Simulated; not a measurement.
# CHSi (doublet): one geometry, many settings at distance C2–H3 = 1.698 Å

Aim: run CHSi (doublet) at one geometry under a spread of methods and options, and see what each costs and gives.

Computed with an electronic-structure code, Gaussian basis. Level: the settings change from run to run.

19 further runs of the same task are left out: 1 for a mislabelled method, 1 for a known fault of the program, 9 that didn't finish, 8 set aside as unsound or not needed.

## (1) What is computed

The geometry derives from a PBE0/def2-TZVP stationary point (not a proven minimum). One bond is set to the value named and the two fragments are kept rigid.

3 atoms, charge 0, spin multiplicity 2.

Atoms are counted from 1 here; the program's logs count them from 0.

Bond lengths: Si1–C2 1.682 Å.

## (2) CCSDT(Q) on UHF/6-31G

File in.yaml:

```yaml
crystal:
  periodic: [false, false, false]
  atoms:
    - {symbol: Si, position_ang: [0.000000, 0.000000, -1.687634]}
    - {symbol: C, position_ang: [0.000000, 0.000000, -0.005183]}
    - {symbol: H, position_ang: [0.000000, 0.000000, 1.692817]}
basis:
  gaussian: {orbitals: 6-31G}
magnetization: {spin_polarized: true, initial_magnetization: 1}
correlation: {method: ccsdt_q, electrons: all}
accuracy: high
```

Run with:

```sh
$ dft run in.yaml --threads 1 --pin off --events-out ev --progress --plain --max-ram 2393MiB
```

Log:

```text
Functional definition: HF
  name "HF"
  cite "Fock, Z. Phys. 61, 126 (1930) doi:10.1007/BF01340294"
  parent pbe
  exchange = exact_x
  correlation = 0
517 factors; integrals over basis functions are off by at most 3.3e-9 eV
mean field evaluation 1: about -8899.6949 eV, gradient 7.3e0 eV
mean field evaluation 2: about -8899.6976 eV, gradient 7.3e0 eV
mean field evaluation 4: about -8900.2658 eV, gradient 1.8e0 eV
mean field evaluation 8: about -8900.2140 eV, gradient 6.1e-1 eV
mean field evaluation 16: about -8900.9798 eV, gradient 1.4e-8 eV
mean field evaluation 32: about -8900.0960 eV, gradient 1.1e-8 eV
mean field evaluation 64: about -8900.1934 eV, gradient 4.2e-1 eV
mean field evaluation 96: about -8900.1774 eV, gradient 4.5e-1 eV
mean field evaluation 128: about -8900.2136 eV, gradient 2.0e-1 eV
mean field evaluation 160: about -8900.9792 eV, gradient 1.1e-1 eV
mean field evaluation 192: about -8900.1661 eV, gradient 4.8e0 eV
mean field evaluation 224: about -8900.0941 eV, gradient 1.6e-1 eV
mean field evaluation 256: about -8897.8171 eV, gradient 8.5e-1 eV
mean field evaluation 288: about -8897.8881 eV, gradient 8.8e-2 eV
mean field evaluation 320: about -8897.5292 eV, gradient 3.6e-3 eV
mean field evaluation 352: about -8898.2822 eV, gradient 4.2e-3 eV
mean field evaluation 384: about -8892.2486 eV, gradient 4.3e0 eV
mean field evaluation 416: about -8895.1730 eV, gradient 8.9e0 eV
mean field evaluation 448: about -8900.1964 eV, gradient 3.2e-1 eV
mean field evaluation 480: about -8900.2052 eV, gradient 6.8e-2 eV
mean field evaluation 512: about -8900.2038 eV, gradient 2.8e-2 eV
mean field evaluation 544: about -8898.1230 eV, gradient 1.7e-3 eV
mean field evaluation 576: about -8897.7829 eV, gradient 6.4e-1 eV
mean field evaluation 608: about -8897.0670 eV, gradient 6.8e-1 eV
mean field evaluation 640: about -8900.9797 eV, gradient 4.7e-2 eV
mean field evaluation 672: about -8900.2027 eV, gradient 4.4e-2 eV
mean field evaluation 704: about -8900.2052 eV, gradient 6.7e-2 eV
mean field evaluation 736: about -8900.2038 eV, gradient 2.7e-2 eV
mean field evaluation 768: about -8896.6209 eV, gradient 3.0e-4 eV
mean field evaluation 800: about -8897.8878 eV, gradient 1.2e-3 eV
mean field evaluation 832: about -8896.8571 eV, gradient 6.9e-2 eV
mean field evaluation 864: about -8898.2158 eV, gradient 3.6e-4 eV
mean field -8900.97983940 eV, -327.1049757970 hartree, gradient 2.6e-8 eV, S^2 1.610689; 17 other end points of the search recorded, 0 dependent functions left out
determinant -8900.97983940 eV, -327.1049757970 hartree, with singles and doubles -8904.94944423 eV, -327.2508560840 hartree
determinant -8900.09601096 eV, -327.0724957010 hartree, with singles and doubles -8903.74935477 eV, -327.2067536096 hartree
determinant -8898.28220366 eV, -327.0058395121 hartree, with singles and doubles -8903.55921119 eV, -327.1997659622 hartree
determinant -8898.21583201 eV, -327.0034003990 hartree, with singles and doubles -8903.70074980 eV, -327.2049674102 hartree
determinant -8898.12298776 eV, -326.9999884359 hartree, with singles and doubles -8903.81206819 eV, -327.2090582853 hartree
determinant -8897.88783055 eV, -326.9913465678 hartree, with singles and doubles -8901.35459698 eV, -327.1187478843 hartree
determinant -8897.84123933 eV, -326.9896343720 hartree, with singles and doubles -8901.11591855 eV, -327.1099766135 hartree
determinant -8897.52917368 eV, -326.9781661709 hartree, with singles and doubles -8900.95179696 eV, -327.1039452564 hartree
reference -8900.97983940 eV, -327.1049757970 hartree; 11, 10 occupied and 13, 14 virtual orbitals, 517 factors
second order -2.50743397 eV of doubles, -0.00000000 eV of singles
cycle   1  -2.89690532 eV  change   -3.9e-1 eV  update   1.1e-1
cycle   2  -3.43680988 eV  change   -5.4e-1 eV  update   7.5e-2
cycle   3  -3.84355808 eV  change   -4.1e-1 eV  update   5.9e-2
cycle   4  -4.11374085 eV  change   -2.7e-1 eV  update   3.7e-2
cycle   5  -4.19893585 eV  change   -8.5e-2 eV  update   1.5e-2
cycle   6  -4.22461181 eV  change   -2.6e-2 eV  update   9.5e-3
cycle   7  -4.22097982 eV  change    3.6e-3 eV  update   5.8e-3
cycle   8  -4.23365105 eV  change   -1.3e-2 eV  update   3.8e-3
cycle   9  -4.24324787 eV  change   -9.6e-3 eV  update   2.2e-3
cycle  10  -4.23950422 eV  change    3.7e-3 eV  update   1.0e-3
cycle  11  -4.24111342 eV  change   -1.6e-3 eV  update   5.1e-4
cycle  12  -4.24136644 eV  change   -2.5e-4 eV  update   2.8e-4
cycle  13  -4.24153711 eV  change   -1.7e-4 eV  update   1.3e-4
cycle  14  -4.24138301 eV  change    1.5e-4 eV  update   6.2e-5
cycle  15  -4.24129361 eV  change    8.9e-5 eV  update   3.1e-5
cycle  16  -4.24129848 eV  change   -4.9e-6 eV  update   1.8e-5
cycle  17  -4.24130573 eV  change   -7.2e-6 eV  update   7.8e-6
cycle  18  -4.24131706 eV  change   -1.1e-5 eV  update   4.5e-6
cycle  19  -4.24131391 eV  change    3.2e-6 eV  update   2.9e-6
cycle  20  -4.24130691 eV  change    7.0e-6 eV  update   2.0e-6
cycle  21  -4.24130110 eV  change    5.8e-6 eV  update   1.4e-6
cycle  22  -4.24130035 eV  change    7.6e-7 eV  update   9.0e-7
cycle  23  -4.24130064 eV  change   -2.9e-7 eV  update   5.3e-7
cycle  24  -4.24130095 eV  change   -3.1e-7 eV  update   2.8e-7
cycle  25  -4.24130090 eV  change    5.1e-8 eV  update   1.4e-7
cycle  26  -4.24130076 eV  change    1.3e-7 eV  update   8.2e-8
cycle  27  -4.24130069 eV  change    7.7e-8 eV  update   4.7e-8
cycle  28  -4.24130068 eV  change    8.3e-9 eV  update   3.1e-8
cycle  29  -4.24130069 eV  change   -1.4e-8 eV  update   1.9e-8
cycle  30  -4.24130069 eV  change    4.7e-9 eV  update   9.8e-9
cycle  31  -4.24130069 eV  change   -2.1e-9 eV  update   5.2e-9
cycle  32  -4.24130069 eV  change    2.6e-9 eV  update   3.2e-9
cycle  33  -4.24130069 eV  change  -2.0e-10 eV  update   1.6e-9
perturbative correction -0.02715207 eV, -0.0009978202 hartree
Total energy: -8905.24829215 eV, -327.2618385426 hartree
```

It took 22 s on 1 thread of Arm Neoverse V1, shared host; peak memory 0.53 GiB.

From the report: ⟨S²⟩ of the determinant 1.611 (pure doublet: 0.75); correlation -4.2685 eV; T1 0.075; largest double amplitude 0.19. The determinant is far from a pure spin state, so its energy mixes those of several spin states (harmless only where they are near-degenerate, as at dissociation).

## (3) CCSDT on ROHF/6-31G

Edit in.yaml of step 2 so:

```diff
@@ -8,4 +8,3 @@
   gaussian: {orbitals: 6-31G}
-magnetization: {spin_polarized: true, initial_magnetization: 1}
-correlation: {method: ccsdt_q, electrons: all}
-accuracy: high
+magnetization: {spin_polarized: false, initial_magnetization: 1}
+correlation: {method: ccsdt, electrons: valence}
```

Launched as before.

Log:

```text
Functional definition: HF
  name "HF"
  cite "Fock, Z. Phys. 61, 126 (1930) doi:10.1007/BF01340294"
  parent pbe
  exchange = exact_x
  correlation = 0
500 factors; integrals over basis functions are off by at most 7.4e-8 eV
mean field evaluation 1: about -8899.6913 eV, gradient 9.7e0 eV
mean field evaluation 2: about -8899.6937 eV, gradient 9.7e0 eV
mean field evaluation 4: about -8900.1999 eV, gradient 2.9e0 eV
mean field evaluation 8: about -8900.2588 eV, gradient 2.2e-1 eV
mean field evaluation 16: about -8900.0186 eV, gradient 6.3e0 eV
mean field evaluation 32: about -8897.9348 eV, gradient 1.3e-6 eV
mean field evaluation 64: about -8897.9348 eV, gradient 1.0e-3 eV
mean field evaluation 96: about -8891.4830 eV, gradient 4.1e-4 eV
mean field evaluation 128: about -8897.9059 eV, gradient 6.9e-1 eV
mean field evaluation 160: about -8891.4830 eV, gradient 7.6e-4 eV
mean field evaluation 192: about -8896.5902 eV, gradient 2.4e-1 eV
mean field evaluation 224: about -8897.9298 eV, gradient 5.4e-2 eV
mean field -8900.26060979 eV, -327.0785445965 hartree, gradient 2.2e-6 eV, S^2 0.750000; 7 other end points of the search recorded, 0 dependent functions left out
mean field evaluation 256: about -8900.9798 eV, gradient 1.8e-6 eV
mean field evaluation 288: about -8900.7712 eV, gradient 2.6e0 eV
mean field evaluation 320: about -8900.2043 eV, gradient 3.4e-2 eV
mean field evaluation 352: about -8900.2137 eV, gradient 2.0e-1 eV
mean field evaluation 384: about -8900.2052 eV, gradient 6.7e-2 eV
mean field evaluation 416: about -8900.6805 eV, gradient 2.4e0 eV
determinant -8900.26060979 eV, -327.0785445965 hartree, with singles and doubles -8904.86676644 eV, -327.2478177311 hartree
determinant -8897.93481567 eV, -326.9930732390 hartree, with singles and doubles -8903.74744329 eV, -327.2066833642 hartree
unrestricted determinant -8900.97983937 eV, -327.1049757961 hartree, S^2 1.6107
6 core orbitals not correlated: weight in the atoms' cores, before any rotation towards them, 1.000 or more for the frozen orbitals, at most 0.000 for the correlated occupied ones
reference -8900.26060979 eV, -327.0785445965 hartree; 5, 4 occupied and 13, 14 virtual orbitals, 500 factors
second order -3.82645626 eV of doubles, -0.01993752 eV of singles
cycle   1  -4.11911890 eV  change   -2.7e-1 eV  update   1.1e-1
cycle   2  -4.55557012 eV  change   -4.4e-1 eV  update   5.6e-2
cycle   3  -4.80971898 eV  change   -2.5e-1 eV  update   3.1e-2
cycle   4  -4.80911963 eV  change    6.0e-4 eV  update   1.2e-2
cycle   5  -4.82202256 eV  change   -1.3e-2 eV  update   8.0e-3
cycle   6  -4.83363959 eV  change   -1.2e-2 eV  update   4.7e-3
cycle   7  -4.83305079 eV  change    5.9e-4 eV  update   3.0e-3
cycle   8  -4.83389902 eV  change   -8.5e-4 eV  update   2.0e-3
cycle   9  -4.83619513 eV  change   -2.3e-3 eV  update   1.0e-3
cycle  10  -4.83605249 eV  change    1.4e-4 eV  update   4.6e-4
cycle  11  -4.83646379 eV  change   -4.1e-4 eV  update   2.2e-4
cycle  12  -4.83635253 eV  change    1.1e-4 eV  update   1.1e-4
cycle  13  -4.83645208 eV  change   -1.0e-4 eV  update   4.9e-5
cycle  14  -4.83648657 eV  change   -3.4e-5 eV  update   2.6e-5
cycle  15  -4.83649670 eV  change   -1.0e-5 eV  update   1.5e-5
cycle  16  -4.83649225 eV  change    4.4e-6 eV  update   1.0e-5
cycle  17  -4.83648478 eV  change    7.5e-6 eV  update   6.5e-6
cycle  18  -4.83647913 eV  change    5.7e-6 eV  update   3.9e-6
cycle  19  -4.83648091 eV  change   -1.8e-6 eV  update   2.3e-6
cycle  20  -4.83648271 eV  change   -1.8e-6 eV  update   1.4e-6
cycle  21  -4.83648374 eV  change   -1.0e-6 eV  update   9.1e-7
cycle  22  -4.83648406 eV  change   -3.2e-7 eV  update   6.1e-7
Total energy: -8905.09709385 eV, -327.2562821073 hartree
```

Wall time 2.7 s (1 thread of Arm Neoverse V1, shared host).

From the report: correlation -4.8365 eV; T1 0.031; largest double amplitude 0.17.

## (4) BCCD(T) on UHF/6-31G

Edit in.yaml of step 3 so:

```diff
@@ -8,3 +8,3 @@
   gaussian: {orbitals: 6-31G}
-magnetization: {spin_polarized: false, initial_magnetization: 1}
-correlation: {method: ccsdt, electrons: valence}
+magnetization: {spin_polarized: true, initial_magnetization: 1}
+correlation: {method: bccd_t, electrons: outside_noble_gas}
```

The command is unchanged.

Log:

```text
Functional definition: HF
  name "HF"
  cite "Fock, Z. Phys. 61, 126 (1930) doi:10.1007/BF01340294"
  parent pbe
  exchange = exact_x
  correlation = 0
299 factors; integrals over basis functions are off by at most 2.2e-4 eV
mean field evaluation 1: about -8899.6952 eV, gradient 7.3e0 eV
mean field evaluation 2: about -8899.6975 eV, gradient 7.3e0 eV
mean field evaluation 4: about -8900.2657 eV, gradient 1.8e0 eV
mean field evaluation 8: about -8900.2139 eV, gradient 6.1e-1 eV
mean field evaluation 16: about -8900.9798 eV, gradient 1.7e-6 eV
mean field evaluation 32: about -8897.6331 eV, gradient 7.0e-1 eV
mean field evaluation 64: about -8900.2036 eV, gradient 4.8e-2 eV
mean field evaluation 96: about -8900.2048 eV, gradient 4.1e-2 eV
mean field evaluation 128: about -8900.2050 eV, gradient 6.6e-2 eV
mean field evaluation 160: about -8900.9798 eV, gradient 9.7e-6 eV
mean field evaluation 192: about -8900.9417 eV, gradient 6.1e-1 eV
mean field evaluation 224: about -8900.9773 eV, gradient 2.3e-1 eV
mean field evaluation 256: about -8897.8411 eV, gradient 6.0e-4 eV
mean field evaluation 288: about -8891.2649 eV, gradient 1.1e1 eV
mean field evaluation 320: about -8896.7000 eV, gradient 4.2e-1 eV
mean field evaluation 352: about -8897.8411 eV, gradient 1.1e-2 eV
mean field evaluation 384: about -8897.5279 eV, gradient 8.6e-2 eV
mean field evaluation 416: about -8895.6713 eV, gradient 7.5e0 eV
mean field evaluation 448: about -8900.2041 eV, gradient 3.3e-2 eV
mean field evaluation 480: about -8900.2134 eV, gradient 2.0e-1 eV
mean field evaluation 512: about -8898.2084 eV, gradient 1.5e0 eV
mean field evaluation 544: about -8897.7552 eV, gradient 1.0e-1 eV
mean field evaluation 576: about -8897.8877 eV, gradient 3.6e-4 eV
mean field evaluation 608: about -8897.8359 eV, gradient 3.5e-2 eV
mean field evaluation 640: about -8900.2035 eV, gradient 3.1e-2 eV
mean field evaluation 672: about -8900.2037 eV, gradient 2.8e-2 eV
mean field evaluation 704: about -8900.2135 eV, gradient 2.0e-1 eV
mean field evaluation 736: about -8896.6475 eV, gradient 2.9e-1 eV
mean field evaluation 768: about -8897.8877 eV, gradient 1.5e-1 eV
mean field evaluation 800: about -8895.3090 eV, gradient 1.0e1 eV
mean field evaluation 832: about -8896.7613 eV, gradient 2.1e-3 eV
mean field -8900.97975887 eV, -327.1049728378 hartree, gradient 1.7e-6 eV, S^2 1.610687; 17 other end points of the search recorded, 0 dependent functions left out
determinant -8900.97975887 eV, -327.1049728378 hartree, with singles and doubles -8904.82436876 eV, -327.2462596453 hartree
determinant -8900.09593188 eV, -327.0724927950 hartree, with singles and doubles -8903.62984125 eV, -327.2023615689 hartree
determinant -8898.28212458 eV, -327.0058366062 hartree, with singles and doubles -8903.44194808 eV, -327.1954566222 hartree
determinant -8898.21575227 eV, -327.0033974685 hartree, with singles and doubles -8903.58236284 eV, -327.2006167694 hartree
determinant -8898.12289131 eV, -326.9999848914 hartree, with singles and doubles -8903.69212311 eV, -327.2046503850 hartree
determinant -8897.88772267 eV, -326.9913426032 hartree, with singles and doubles -8901.22790564 eV, -327.1140920633 hartree
determinant -8897.84111593 eV, -326.9896298371 hartree, with singles and doubles -8900.99087547 eV, -327.1053813651 hartree
determinant -8897.52904129 eV, -326.9781613055 hartree, with singles and doubles -8900.82707520 eV, -327.0993618165 hartree
6 core orbitals not correlated: weight in the atoms' cores, before any rotation towards them, 1.000 or more for the frozen orbitals, at most 0.000 for the correlated occupied ones
reference -8900.97975887 eV, -327.1049728378 hartree; 5, 4 occupied and 13, 14 virtual orbitals, 299 factors
second order -2.37215115 eV of doubles, -0.00000000 eV of singles
cycle   1  -3.92506074 eV  change   -8.0e-2 eV  update   6.8e-2
cycle   2  -3.91052618 eV  change    1.5e-2 eV  update   2.9e-2
cycle   3  -3.86502712 eV  change    4.5e-2 eV  update   2.1e-2
cycle   4  -3.85464245 eV  change    1.0e-2 eV  update   1.2e-2
cycle   5  -3.86060107 eV  change   -6.0e-3 eV  update   6.4e-3
cycle   6  -3.86494490 eV  change   -4.3e-3 eV  update   2.6e-3
cycle   7  -3.86752720 eV  change   -2.6e-3 eV  update   8.9e-4
cycle   8  -3.86793193 eV  change   -4.0e-4 eV  update   3.5e-4
cycle   9  -3.86806661 eV  change   -1.3e-4 eV  update   1.8e-4
cycle  10  -3.86820109 eV  change   -1.3e-4 eV  update   1.0e-4
cycle  11  -3.86827609 eV  change   -7.5e-5 eV  update   6.1e-5
cycle  12  -3.86831774 eV  change   -4.2e-5 eV  update   3.1e-5
cycle  13  -3.86832795 eV  change   -1.0e-5 eV  update   1.3e-5
cycle  14  -3.86833456 eV  change   -6.6e-6 eV  update   6.4e-6
perturbative correction -0.21745498 eV, -0.0079913231 hartree
Total energy: -8905.06554841 eV, -327.2551228338 hartree
```

It took 2.6 s on 1 thread of Arm Neoverse V1, shared host.

From the report: ⟨S²⟩ of the determinant 1.611 (pure doublet: 0.75); correlation -4.0858 eV; largest double amplitude 0.15. The determinant is far from a pure spin state, so its energy mixes those of several spin states (harmless only where they are near-degenerate, as at dissociation).

(Continued in part 2 of 2.)
